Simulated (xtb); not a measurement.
xtb input (GFN1-xTB):

```bash
xtb mol.xyz --gfn 1 --sp --chrg 0 --uhf 1
```
mol.xyz:
```
10

C      1.01507197    -0.58561759     0.00621102
C      2.42102843    -0.10465548     0.00237052
C      0.03438900     0.59146367    -0.00567664
H      0.81158166    -1.19058228     0.89273520
H      0.81257307    -1.20754575    -0.86872628
Cl    -1.68292060     0.01861049    -0.00112644
H      2.92912026     0.11926184    -0.92547672
H      2.92807801     0.13709513     0.92630458
H      0.15218135     1.21766313     0.87507589
H      0.15317941     1.20058596    -0.89819258
```

Output:

```
-----------------------------------------------------------
     |                   =====================                   |
     |                           x T B                           |
     |                   =====================                   |
     |                         S. Grimme                         |
     |          Mulliken Center for Theoretical Chemistry        |
     |                    University of Bonn                     |
      -----------------------------------------------------------

   xtb is free software: you can redistribute it and/or modify it under
   the terms of the GNU Lesser General Public License as published by
   the Free Software Foundation, either version 3 of the License, or
   (at your option) any later version.

   xtb is distributed in the hope that it will be useful,
   but WITHOUT ANY WARRANTY; without even the implied warranty of
   MERCHANTABILITY or FITNESS FOR A PARTICULAR PURPOSE.  See the
   GNU Lesser General Public License for more details.

   Cite this work as:
   * C. Bannwarth, E. Caldeweyher, S. Ehlert, A. Hansen, P. Pracht,
     J. Seibert, S. Spicher, S. Grimme, WIREs Comput. Mol. Sci., 2020, 11,
     e01493. DOI: 10.1002/wcms.1493

   for GFN2-xTB:
   * C. Bannwarth, S. Ehlert and S. Grimme., J. Chem. Theory Comput., 2019,
     15, 1652-1671. DOI: 10.1021/acs.jctc.8b01176
   for GFN1-xTB:
   * S. Grimme, C. Bannwarth, P. Shushkov, J. Chem. Theory Comput., 2017,
     13, 1989-2009. DOI: 10.1021/acs.jctc.7b00118
   for GFN0-xTB:
   * P. Pracht, E. Caldeweyher, S. Ehlert, S. Grimme, ChemRxiv, 2019, preprint.
     DOI: 10.26434/chemrxiv.8326202.v1
   for GFN-FF:
   * S. Spicher and S. Grimme, Angew. Chem. Int. Ed., 2020, 59, 15665-15673.
     DOI: 10.1002/anie.202004239

   for ALPB and GBSA implicit solvation:
   * S. Ehlert, M. Stahn, S. Spicher, S. Grimme, J. Chem. Theory Comput.,
     2021, 17, 4250-4261. DOI: 10.1021/acs.jctc.1c00471

   for ddCOSMO and CPCM-X implicit solvation:
   * M. Stahn, S. Ehlert, S. Grimme, J. Phys. Chem. A,
     2023, XX, XXXX-XXXX. DOI: 10.1021/acs.jpca.3c04382

   for DFT-D4:
   * E. Caldeweyher, C. Bannwarth and S. Grimme, J. Chem. Phys., 2017,
     147, 034112. DOI: 10.1063/1.4993215
   * E. Caldeweyher, S. Ehlert, A. Hansen, H. Neugebauer, S. Spicher,
     C. Bannwarth and S. Grimme, J. Chem. Phys., 2019, 150, 154122.
     DOI: 10.1063/1.5090222
   * E. Caldeweyher, J.-M. Mewes, S. Ehlert and S. Grimme, Phys. Chem. Chem. Phys.
     2020, 22, 8499-8512. DOI: 10.1039/D0CP00502A

   for sTDA-xTB:
   * S. Grimme and C. Bannwarth, J. Chem. Phys., 2016, 145, 054103.
     DOI: 10.1063/1.4959605

   in the mass-spec context:
   * V. Asgeirsson, C. Bauer and S. Grimme, Chem. Sci., 2017, 8, 4879.
[...]
 SCC setup                      ...        0 min,  0.000 sec (  1.383%)
 Dispersion                     ...        0 min,  0.000 sec (  0.617%)
 classical contributions        ...        0 min,  0.000 sec (  0.282%)
 integral evaluation            ...        0 min,  0.003 sec ( 23.818%)
 iterations                     ...        0 min,  0.004 sec ( 28.340%)
 molecular gradient             ...        0 min,  0.006 sec ( 42.488%)
 printout                       ...        0 min,  0.000 sec (  2.653%)

         :::::::::::::::::::::::::::::::::::::::::::::::::::::
         ::                     SUMMARY                     ::
         :::::::::::::::::::::::::::::::::::::::::::::::::::::
         :: total energy             -13.744082469781 Eh    ::
         :: gradient norm              0.020365468564 Eh/a0 ::
         :: HOMO-LUMO gap              4.149085420113 eV    ::
         ::.................................................::
         :: SCC energy               -13.876523905058 Eh    ::
         :: -> electrostatic           0.003558753904 Eh    ::
         :: repulsion energy           0.135454803031 Eh    ::
         :: dispersion energy         -0.003013367754 Eh    ::
         :: halogen bond corr.         0.000000000000 Eh    ::
         :: add. restraining           0.000000000000 Eh    ::
         :: total charge               0.000000000000 e     ::
         :::::::::::::::::::::::::::::::::::::::::::::::::::::

           -------------------------------------------------
          |                Property Printout                |
           -------------------------------------------------

    * Orbital Energies and Occupations

         #    Occupation            Energy/Eh            Energy/eV
      -------------------------------------------------------------
         1        2.0000           -0.9012949             -24.5255
         2        2.0000           -0.6711778             -18.2637
         3        2.0000           -0.6369678             -17.3328
         4        2.0000           -0.6115695             -16.6417
         5        2.0000           -0.5812423             -15.8164
         6        2.0000           -0.5483612             -14.9217
         7        2.0000           -0.5382791             -14.6473
         8        2.0000           -0.5354919             -14.5715
         9        2.0000           -0.5030910             -13.6898
        10        2.0000           -0.4917859             -13.3822
        11        2.0000           -0.4568902             -12.4326
        12        2.0000           -0.4536098             -12.3434
        13        1.0000           -0.3621062              -9.8534 (HOMO)
        14                         -0.2096302              -5.7043 (LUMO)
        15                         -0.1196398              -3.2556
        16                         -0.1136833              -3.0935
        17                         -0.1049763              -2.8566
Note: The following floating-point exceptions are signalling: IEEE_DENORMAL
normal termination of xtb
        18                         -0.1004432              -2.7332
        19                         -0.0685191              -1.8645
        20                         -0.0547039              -1.4886
        21                         -0.0363647              -0.9895
        22                         -0.0315949              -0.8597
        23                         -0.0297889              -0.8106
        24                         -0.0235664              -0.6413
       ...                                ...                  ...
        33                          0.4065224              11.0620
      -------------------------------------------------------------
                  HL-Gap            0.1524761 Eh            4.1491 eV
             Fermi-level           -0.3468631 Eh           -9.4386 eV

  Mulliken/CM5 charges         n(s)   n(p)   n(d)
     1C    -0.03152 -0.13849   1.026  3.005  0.000
     2C    -0.09872 -0.20505   1.071  3.028  0.000
     3C     0.07455 -0.02966   1.054  2.872  0.000
     4H     0.03887  0.09447   0.961  0.000  0.000
     5H     0.03887  0.09447   0.961  0.000  0.000
     6Cl   -0.16542 -0.17482   1.954  5.225 -0.014
     7H     0.03658  0.08852   0.963  0.000  0.000
     8H     0.03658  0.08852   0.963  0.000  0.000
     9H     0.03510  0.09101   0.965  0.000  0.000
    10H     0.03510  0.09101   0.965  0.000  0.000

Wiberg/Mayer (AO) data.
largest (>0.10) Wiberg bond orders for each atom

 ---------------------------------------------------------------------------
     #   Z sym  total        # sym  WBO       # sym  WBO       # sym  WBO
 ---------------------------------------------------------------------------
     1   6 C    3.995 --     2 C    1.086     4 H    0.968     5 H    0.968
                             3 C    0.965
     2   6 C    3.201 --     1 C    1.086     7 H    0.988     8 H    0.988
     3   6 C    3.942 --     9 H    0.989    10 H    0.989     1 C    0.965
                             6 Cl   0.932
     4   1 H    1.013 --     1 C    0.968
     5   1 H    1.013 --     1 C    0.968
     6  17 Cl   1.012 --     3 C    0.932
     7   1 H    1.004 --     2 C    0.988
     8   1 H    1.004 --     2 C    0.988
     9   1 H    1.021 --     3 C    0.989
    10   1 H    1.021 --     3 C    0.989
 ---------------------------------------------------------------------------

Topologies differ in total number of bonds
Writing topology from bond orders to xtbtopo.mol

 dipole moment from electron density (au)
     X       Y       Z
   0.6431   0.2305  -0.0019  total (Debye):    1.736

           -------------------------------------------------
          | TOTAL ENERGY              -13.744082469781 Eh   |
          | GRADIENT NORM               0.020365468564 Eh/α |
          | HOMO-LUMO GAP               4.149085420113 eV   |
           -------------------------------------------------

------------------------------------------------------------------------
------------------------------------------------------------------------
 total:
 SCF:
```
